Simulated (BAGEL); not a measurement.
**CO (carbon monoxide) at B3LYP/aug-cc-pVTZ (density fitting with qzvpp-jkfit)**

What is the energy change on altering one bond length of CO (carbon monoxide) at B3LYP/aug-cc-pVTZ (density fitting with qzvpp-jkfit)? 

Program for the calculation: BAGEL 1.2.2.

4 further runs of the same task are left out: 4 set aside as unsound or not needed. Runs told in other sessions of the task aren't counted.

**What was measured.**

From NIST CCCBDB, for the gas: dipole moment 0.11 D.

The results are compared with them further down.

## Step 1: The structure to begin with

The species is CO (2 atoms), meant as a singlet with charge 0. As SMILES, `[C-]#[O+]`. Geometry: relaxed at PBE0-D4/def2-TZVP.

Bond lengths: C1–O2 1.123 Å.

## Step 2: The energy at B3LYP/aug-cc-pVTZ (density fitting with qzvpp-jkfit)

input.json reads:

```json
{ "bagel" : [

{
  "title" : "molecule",
  "basis" : "aug-cc-pvtz.json",
  "df_basis" : "qzvpp-jkfit",
  "angstrom" : true,
  "geometry" : [
    { "atom" : "C", "xyz" : [       0.479900,      -0.155100,       0.247200 ] },
    { "atom" : "O", "xyz" : [      -0.479900,       0.155100,      -0.247200 ] }
  ]
},

{ "title" : "ks", "xc_func" : "b3lyp" },

{ "title" : "print", "file" : "orbitals.molden", "orbitals" : true }

]}
```

The basis set aug-cc-pVTZ is read from a file made from the Basis Set Exchange's data (not shown).

Command:

```
$ BAGEL_NUM_THREADS=1 BAGEL input.json > input.out
```

Output:

```text
* using 1 threads per process

  ===============================================================
  ===============================================================

  *** Geometry ***

  { "atom" : "C", "xyz" : [      0.906880,     -0.293097,      0.467140 ] },
  { "atom" : "O", "xyz" : [     -0.906880,      0.293097,     -0.467140 ] },

  Number of auxiliary basis functions:      152

  Since a DF basis is specified, we compute 2- and 3-index integrals:
    o Being stored without compression. Storage requirement is 0.010 GB

  Number of basis functions:       92
  Number of electrons      :       14

    * METHOD: MOLECULE                             0.11

  *** Kohn-Sham DFT ***

    * Removing 1962 points whose weight is below 1.00e-10
    * Grid points: 27850

  === Nuclear Repulsion ===
    22.6117832932

       - DIIS with orbital gradients will be used.

  === KS iteration (b3lyp / aug-cc-pvtz.json) ===
      0        -94.05001057          0.13500817           0.31
      1        -96.40992985          0.14640645           0.29
      2       -101.41446705          0.13937471           0.36
      3       -113.18761732          0.02500181           0.21
      4       -113.09064442          0.03449382           0.20
      5       -113.14490600          0.03103015           0.19
      6       -113.25821178          0.02274407           0.19
      7       -113.35803311          0.00140478           0.20
      8       -113.35864262          0.00094079           0.27
      9       -113.35881418          0.00002309           0.17
     10       -113.35881431          0.00000594           0.16
     11       -113.35881432          0.00000085           0.21
     12       -113.35881432          0.00000007           0.19
     13       -113.35881432          0.00000004           0.20
     14       -113.35881432          0.00000000           0.19
    * SCF iteration converged.

    * Permanent dipole moment:
           (    0.034806,    -0.011249,     0.017929) a.u.

    * METHOD: KS                                   3.74

    * METHOD: PRINT                                0.07

  ===============================================================
```

It took 4.8 s on 1 thread of AMD EPYC, shared host; peak memory 0.15 GiB.

## Step 3: The distorted shape at the same level

input.json reads:

```json
{ "bagel": [

{
  "title": "molecule",
  "basis": "aug-cc-pvtz.json",
  "df_basis": "qzvpp-jkfit",
  "angstrom": true,
  "geometry": [
    { "atom": "C", "xyz": [    1.247744,   -0.403261,    0.642722 ] },
    { "atom": "O", "xyz": [   -0.479900,    0.155100,   -0.247200 ] }
  ]
},
{
  "title": "ks",
  "xc_func": "b3lyp"
},
{
  "title": "print",
  "file": "orbitals.molden",
  "orbitals": true
}

]}
```

The basis set aug-cc-pVTZ is read from a file made from the Basis Set Exchange's data (not shown).

Command:

```
$ BAGEL_NUM_THREADS=1 BAGEL input.json > input.out
```

Output:

```text
* using 1 threads per process

  ===============================================================
  ===============================================================

  *** Geometry ***

  { "atom" : "C", "xyz" : [      2.357894,     -0.762053,      1.214569 ] },
  { "atom" : "O", "xyz" : [     -0.906880,      0.293097,     -0.467140 ] },

  Number of auxiliary basis functions:      152

  Since a DF basis is specified, we compute 2- and 3-index integrals:
    o Being stored without compression. Storage requirement is 0.010 GB

  Number of basis functions:       92
  Number of electrons      :       14

    * METHOD: MOLECULE                             0.13

  *** Kohn-Sham DFT ***

    * Removing 1181 points whose weight is below 1.00e-10
    * Grid points: 28631

  === Nuclear Repulsion ===
    12.5620734121

       - DIIS with orbital gradients will be used.

  === KS iteration (b3lyp / aug-cc-pvtz.json) ===
      0        -96.04492838          0.09240347           0.26
      1        -96.38369535          0.10720771           0.26
      2        -98.19290322          0.08223809           0.29
      3       -105.17781116          0.09694826           0.20
      4       -112.56612912          0.03506142           0.20
      5       -105.29967485          0.09669886           0.21
      6       -105.61797572          0.10237518           0.21
      7       -105.81165883          0.10063932           0.34
      8       -110.56757099          0.06010257           0.14
      9       -110.57916470          0.11352187           0.14
     10       -112.68798333          0.02688569           0.14
     11       -112.06722165          0.07706133           0.14
     12       -112.97068509          0.01143976           0.14
     13       -112.91445363          0.01954384           0.14
     14       -112.94850697          0.01694337           0.14
     15       -112.99569617          0.00269784           0.14
     16       -112.99704237          0.00022219           0.14
     17       -112.99702806          0.00038169           0.16
     18       -112.99704872          0.00018802           0.22
     19       -112.99705512          0.00002056           0.18
     20       -112.99705523          0.00000396           0.15
     21       -112.99705523          0.00000006           0.16
     22       -112.99705523          0.00000002           0.16
     23       -112.99705523          0.00000001           0.18
    * SCF iteration converged.

    * Permanent dipole moment:
           (   -0.922187,     0.298044,    -0.475024) a.u.

    * METHOD: KS                                   4.80

    * METHOD: PRINT                                0.06

  ===============================================================
```

Run time: 5.7 s. Hardware: 1 thread of AMD EPYC, shared host; peak memory 0.15 GiB.

## Step 4: What came out

At B3LYP/aug-cc-pVTZ (density fitting with qzvpp-jkfit):

```
                                                         quantity          value
                                        first shape: total energy  -113.35881 Eh
                                       first shape: dipole moment         0.10 D
                                         first shape: HOMO energy      -10.52 eV
                                         first shape: LUMO energy       -1.08 eV
                                       first shape: HOMO–LUMO gap        9.43 eV
                                    distorted shape: total energy  -112.99706 Eh
                                   distorted shape: dipole moment         2.74 D
                                     distorted shape: HOMO energy       -8.86 eV
                                     distorted shape: LUMO energy       -5.74 eV
                                   distorted shape: HOMO–LUMO gap        3.12 eV
energy change with the C1–O2 bond stretched from 1.123 to 2.022 Å       9.844 eV
```

What this shows: With the C1–O2 bond stretched from 1.123 to 2.022 Å the energy rises by 9.84 eV (227 kcal/mol). The first shape isn't relaxed at this level, so the change isn't measured from a minimum. A restricted reference can't describe the breaking bond well at this length. Experiment gives 0.11 D for the dipole moment (NIST CCCBDB), so the computed value is within 0.01 D.
